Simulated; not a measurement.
In r²SCAN (plane waves, PAW), InAgTe₂ in the chalcopyrite structure (I-42d) relaxes to a = 6.520 Å, c = 12.835 Å. In has 4 nearest neighbours from 2.82 Å (tetrahedral); Te has 4 nearest neighbours from 2.80 Å (tetrahedral); Ag has 4 nearest neighbours from 2.80 Å (tetrahedral). Against the elements it lies at -375 meV/atom, with no fitted shifts.

It is gapped at this level: 0.55 eV (direct). The valence maximum lies at Γ and the conduction minimum at Γ. The screened hybrid HSE06 puts the gap at 0.95 eV. Electrons at the band edge weigh 0.059, 0.064, 0.064 mₑ (principal values). The hole mass is 0.060, 0.52, 0.52 mₑ (principal values).

The relaxed-ion elastic constants in GPa are C11 = 52.9, C12 = 35.4, C13 = 36.1, C33 = 52.6, C44 = 19.9, C66 = 19.9. The elastic constants imply a Debye temperature near 161 K. Without the LO–TO term the highest mode at Γ lies at 164 cm⁻¹. Bader charges are In +0.84, Te -0.50, Ag +0.16 e.

Measured, for comparison: gap (eV) 1.04 [direct or pseudo-direct at Γ; temperature not stated; as given in Arghya Ghosh, Subrata Jana, Dimple Rani et al., Physical review. B. (2024), arXiv:2401.16805] against 0.55 (no spin–orbit coupling); HSE06 0.95. The calculation is for a static lattice.

The r²SCAN relaxation kept the symmetry of its start. No spin polarisation was allowed. The references are the lowest solids computed at this level, not always the standard phases. Spin–orbit coupling is left out wherever it is not named.

Potentials: the later of the program's two PAW sets.
